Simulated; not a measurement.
# AlH− (doublet): one geometry, many settings at distance Al1–H2 = 5.761 Å, part 2 of 2

Gaussian basis; the settings change from run to run.

## 5. CCSD(T) on UHF/cc-pVTZ

in.yaml reads:

```yaml
crystal:
  periodic: [false, false, false]
  atoms:
    - {symbol: Al, position_ang: [0.000000, 0.000000, 0.000000]}
    - {symbol: H, position_ang: [0.000000, 0.000000, 5.761000]}
basis:
  gaussian: {orbitals: cc-pVTZ, fitting: {mean_field: def2-universal-jkfit}}
total_charge: -1
magnetization: {spin_polarized: true, initial_magnetization: 1}
correlation: {method: ccsd_t, electrons: outside_noble_gas}
output: {forces: true}
```

The run is started by

```sh
$ dft run in.yaml --threads 1 --pin off --events-out ev --progress --plain --max-ram 2393MiB
```

The log of the run:

```text
Functional definition: HF
  name "HF"
  cite "Fock, Z. Phys. 61, 126 (1930) doi:10.1007/BF01340294"
  parent pbe
  exchange = exact_x
  correlation = 0
146 factors; integrals over basis functions are off by at most 1.7e0 eV
mean field evaluation 1: about -6593.7967 eV, gradient 6.9e0 eV
mean field evaluation 2: about -6594.6013 eV, gradient 2.2e0 eV
mean field evaluation 4: about -6594.7125 eV, gradient 3.6e-1 eV
mean field evaluation 8: about -6594.7174 eV, gradient 2.5e-6 eV
mean field evaluation 16: about -6594.7173 eV, gradient 1.8e-2 eV
mean field evaluation 32: about -6595.1993 eV, gradient 1.7e-1 eV
mean field evaluation 64: about -6595.1860 eV, gradient 2.4e-3 eV
mean field evaluation 96: about -6594.7132 eV, gradient 3.8e-1 eV
mean field evaluation 128: about -6594.6650 eV, gradient 3.2e0 eV
mean field evaluation 160: about -6594.5235 eV, gradient 4.8e-1 eV
mean field evaluation 192: about -6594.7157 eV, gradient 1.8e-1 eV
mean field evaluation 224: about -6594.9874 eV, gradient 4.1e-4 eV
mean field evaluation 256: about -6595.0039 eV, gradient 1.9e-3 eV
mean field evaluation 288: about -6594.7160 eV, gradient 1.3e-1 eV
mean field evaluation 320: about -6594.0178 eV, gradient 3.6e-1 eV
mean field evaluation 352: about -6593.9960 eV, gradient 1.2e-1 eV
mean field evaluation 384: about -6593.7015 eV, gradient 3.9e0 eV
mean field evaluation 416: about -6594.0044 eV, gradient 1.4e-1 eV
mean field evaluation 448: about -6591.6550 eV, gradient 3.3e-3 eV
mean field evaluation 480: about -6595.2003 eV, gradient 5.2e-3 eV
mean field evaluation 512: about -6594.9864 eV, gradient 1.4e-3 eV
mean field evaluation 544: about -6594.7171 eV, gradient 3.9e-2 eV
mean field evaluation 576: about -6593.9409 eV, gradient 1.8e-3 eV
mean field evaluation 608: about -6593.9954 eV, gradient 1.2e-1 eV
mean field evaluation 640: about -6593.9963 eV, gradient 1.2e-1 eV
mean field evaluation 672: about -6594.6994 eV, gradient 3.8e-2 eV
mean field evaluation 704: about -6594.4925 eV, gradient 9.5e-1 eV
mean field evaluation 736: about -6593.9922 eV, gradient 9.8e-2 eV
mean field evaluation 768: about -6594.9864 eV, gradient 1.1e-6 eV
mean field -6595.20025840 eV, -242.3691391090 hartree, gradient 1.7e-6 eV, S^2 1.760639; 22 other end points of the search recorded, 0 dependent functions left out
determinant -6595.20025840 eV, -242.3691391090 hartree, with singles and doubles -6596.97738943 eV, -242.4344474696 hartree
determinant -6595.18601794 eV, -242.3686157817 hartree, with singles and doubles -6596.95201403 eV, -242.4335149409 hartree
determinant -6595.00387860 eV, -242.3619222845 hartree, with singles and doubles -6596.75610454 eV, -242.4263154000 hartree
determinant -6594.98742232 eV, -242.3613175273 hartree, with singles and doubles -6596.71208925 eV, -242.4246978678 hartree
determinant -6594.98643855 eV, -242.3612813745 hartree, with singles and doubles -6596.71198417 eV, -242.4246940064 hartree
determinant -6594.71741271 eV, -242.3513948573 hartree, with singles and doubles -6596.98345274 eV, -242.4346702922 hartree
determinant -6594.69910690 eV, -242.3507221310 hartree, with singles and doubles -6597.02253730 eV, -242.4361066234 hartree
determinant -6594.52847570 eV, -242.3444515500 hartree, with singles and doubles -6596.72729849 eV, -242.4252567972 hartree
determinant -6593.94089484 eV, -242.3228583519 hartree, with singles and doubles -6596.22437907 eV, -242.4067748495 hartree
determinant -6595.20025840 eV, -242.3691391090 hartree, with singles and doubles -6596.95627675 eV, -242.4336715930 hartree
determinant -6595.18601794 eV, -242.3686157817 hartree, with singles and doubles -6596.92182233 eV, -242.4324054165 hartree
determinant -6595.00387860 eV, -242.3619222845 hartree, with singles and doubles -6596.74748135 eV, -242.4259985038 hartree
determinant -6594.98742232 eV, -242.3613175273 hartree, with singles and doubles -6596.68854979 eV, -242.4238328085 hartree
determinant -6594.98643855 eV, -242.3612813745 hartree, with singles and doubles -6596.68747721 eV, -242.4237933920 hartree
determinant -6594.71741271 eV, -242.3513948573 hartree, with singles and doubles -6596.93455634 eV, -242.4328733826 hartree
determinant -6594.69910690 eV, -242.3507221310 hartree, with singles and doubles -6596.96685104 eV, -242.4340601911 hartree
determinant -6595.20025840 eV, -242.3691391090 hartree, with singles and doubles -6596.98365782 eV, -242.4346778288 hartree
determinant -6595.18601794 eV, -242.3686157817 hartree, with singles and doubles -6596.92220706 eV, -242.4324195548 hartree
determinant -6595.00387860 eV, -242.3619222845 hartree, with singles and doubles -6596.84301422 eV, -242.4295092718 hartree
determinant -6594.98742232 eV, -242.3613175273 hartree, with singles and doubles -6596.69899813 eV, -242.4242167782 hartree
determinant -6594.98643855 eV, -242.3612813745 hartree, with singles and doubles -6596.69780362 eV, -242.4241728806 hartree
determinant -6594.71741271 eV, -242.3513948573 hartree, with singles and doubles -6596.97487090 eV, -242.4343549154 hartree
determinant -6594.69910690 eV, -242.3507221310 hartree, with singles and doubles -6596.99228118 eV, -242.4349947314 hartree
determinant -6594.52847570 eV, -242.3444515500 hartree, with singles and doubles -6596.72882851 eV, -242.4253130244 hartree
5 core orbitals not correlated: weight in the atoms' cores, before any rotation towards them, 1.000 or more for the frozen orbitals, at most 0.000 for the correlated occupied ones
reference -6594.69910691 eV, -242.3507221312 hartree; 3, 2 occupied and 40, 41 virtual orbitals, 146 factors
second order -1.62929647 eV of doubles, -0.00000000 eV of singles
cycle   1  -1.88088265 eV  change   -4.6e-1 eV  update   7.8e-2
cycle   2  -2.22781025 eV  change   -3.5e-1 eV  update   4.2e-2
cycle   3  -2.25123354 eV  change   -2.3e-2 eV  update   1.7e-2
cycle   4  -2.26084352 eV  change   -9.6e-3 eV  update   1.2e-2
cycle   5  -2.26774742 eV  change   -6.9e-3 eV  update   1.1e-2
cycle   6  -2.26630515 eV  change    1.4e-3 eV  update   1.0e-2
cycle   7  -2.27617268 eV  change   -9.9e-3 eV  update   7.8e-3
cycle   8  -2.28550371 eV  change   -9.3e-3 eV  update   6.7e-3
cycle   9  -2.28553649 eV  change   -3.3e-5 eV  update   3.7e-3
cycle  10  -2.28887675 eV  change   -3.3e-3 eV  update   3.4e-3
cycle  11  -2.29269750 eV  change   -3.8e-3 eV  update   2.9e-3
cycle  12  -2.29330802 eV  change   -6.1e-4 eV  update   2.9e-3
cycle  13  -2.29409044 eV  change   -7.8e-4 eV  update   1.7e-3
cycle  14  -2.29224030 eV  change    1.9e-3 eV  update   2.0e-3
cycle  15  -2.29288912 eV  change   -6.5e-4 eV  update   8.4e-4
cycle  16  -2.29323178 eV  change   -3.4e-4 eV  update   7.2e-4
cycle  17  -2.29369793 eV  change   -4.7e-4 eV  update   3.9e-4
cycle  18  -2.29331955 eV  change    3.8e-4 eV  update   2.6e-4
cycle  19  -2.29317600 eV  change    1.4e-4 eV  update   1.4e-4
cycle  20  -2.29318393 eV  change   -7.9e-6 eV  update   6.6e-5
cycle  21  -2.29316551 eV  change    1.8e-5 eV  update   3.7e-5
cycle  22  -2.29318415 eV  change   -1.9e-5 eV  update   1.4e-5
cycle  23  -2.29317521 eV  change    8.9e-6 eV  update   6.6e-6
cycle  24  -2.29317569 eV  change   -4.8e-7 eV  update   3.0e-6
cycle  25  -2.29317667 eV  change   -9.8e-7 eV  update   1.5e-6
cycle  26  -2.29317625 eV  change    4.2e-7 eV  update   9.4e-7
cycle  27  -2.29317594 eV  change    3.1e-7 eV  update   7.0e-7
cycle  28  -2.29317521 eV  change    7.3e-7 eV  update   4.1e-7
cycle  29  -2.29317515 eV  change    6.5e-8 eV  update   2.8e-7
cycle  30  -2.29317522 eV  change   -6.5e-8 eV  update   1.9e-7
perturbative correction -0.08681620 eV, -0.0031904364 hartree
WARN: these amplitudes may be one of several solutions (largest doubles amplitude 0.13, level shift 2.74 eV)
the calculation of the forces begins
Total energy: -6597.07909832 eV, -242.4381852023 hartree
Atom 0 at     0.000000     0.000000     0.000000 Å, force    -0.000000    -0.000000     0.155263 eV/Å
Atom 1 at     0.000000     0.000000     5.761000 Å, force     0.000000     0.000000    -0.155263 eV/Å
Dipole moment:    -0.000000    -0.000000    -1.151063 e Å
```

Run time: 8 s. Hardware: 1 thread of Arm Neoverse V2, shared host.

From the report: ⟨S²⟩ of the determinant 0.937 (pure doublet: 0.75); correlation -2.3800 eV; T1 0.128; largest double amplitude 0.13. The report flags that the cluster equations may have other roots.

## 6. CASSCF(5,8)/6-31G*

in.yaml reads:

```yaml
crystal:
  periodic: [false, false, false]
  atoms:
    - {symbol: Al, position_ang: [0.000000, 0.000000, 0.000000]}
    - {symbol: H, position_ang: [0.000000, 0.000000, 5.761000]}
basis:
  gaussian: {orbitals: "6-31G*"}
total_charge: -1
magnetization: {spin_polarized: false, initial_magnetization: 1}
correlation: {active_space: {window: {electrons: 5, orbitals: 8}}}
scf: {lower_state_search: light}
```

Launched as before.

The log of the run:

```text
Functional definition: HF
  name "HF"
  cite "Fock, Z. Phys. 61, 126 (1930) doi:10.1007/BF01340294"
  parent pbe
  exchange = exact_x
  correlation = 0
197 factors; integrals over basis functions are off by at most 2.0e-4 eV
mean field evaluation 1: about -6592.0838 eV, gradient 8.5e0 eV
mean field evaluation 2: about -6592.0842 eV, gradient 8.4e0 eV
mean field evaluation 4: about -6592.5203 eV, gradient 7.0e0 eV
mean field evaluation 8: about -6592.7698 eV, gradient 2.7e0 eV
mean field evaluation 16: about -6592.9487 eV, gradient 2.3e-1 eV
mean field evaluation 32: about -6593.2976 eV, gradient 5.4e-3 eV
mean field evaluation 64: about -6593.2931 eV, gradient 1.4e-1 eV
mean field evaluation 96: about -6593.2987 eV, gradient 5.3e-3 eV
mean field evaluation 128: about -6593.2987 eV, gradient 1.4e-3 eV
mean field evaluation 160: about -6592.5343 eV, gradient 6.9e0 eV
mean field -6593.29867483 eV, -242.2992572016 hartree, gradient 2.9e-6 eV, S^2 0.750000; 13 other end points of the search recorded, 0 dependent functions left out
reference -6593.29867483 eV, -242.2992572016 hartree; 8, 7 occupied and 13, 14 virtual orbitals, 197 factors
state -6595.21228313 eV, -242.3695810096 hartree
Total energy: -6595.21228313 eV, -242.3695810096 hartree
```

Run time: 40 s. Hardware: 1 thread of Arm Neoverse V2, shared host.

From the report: 1,568 determinants; active occupations 1.93, 1.10, 1.00, 0.89, 0.04, 0.01, 0.01, 0.01.

## 7. All runs side by side

Where basis and cores are those of an earlier FCI/aug-cc-pVDZ run (-6597.4786 eV), and the state is the same kind, the miss against it is given. † marks a result that the program doubts.

```
                                                level         correlated  functions  energy (eV)  from FCI (meV)    time
                              NEVPT2(3,8)/aug-cc-pVDZ  outside noble gas         36   -6597.0644           414.3   4.3 s
                                BCCD on UHF/6-31++G**            valence         29   -6596.5391                   3.8 s
CASSCF(7,4)/def2-mTZVP (excited root 2 of an average)                            25   -6588.8021                  0.54 s
                             CCSD(T) on UHF/cc-pVTZ †  outside noble gas         48   -6597.0791                     8 s
                                   CASSCF(5,8)/6-31G*                            21   -6595.2123                    40 s
```

## 8. Results

The summary covers parts 1 to 2.

| quantity | value |
| --- | --- |
| runs | 5 |
| quickest | CASSCF(7,4)/def2-mTZVP (excited root 2 of an average), 0.54 s |
| slowest | CASSCF(5,8)/6-31G*, 40 s |

What this shows: Total energies in different bases, with other cores or another treatment of relativity can't be set against each other. CASSCF(5,8)/6-31G* took 73 times as long as CASSCF(7,4)/def2-mTZVP (excited root 2 of an average); the jobs differ in more than the method.
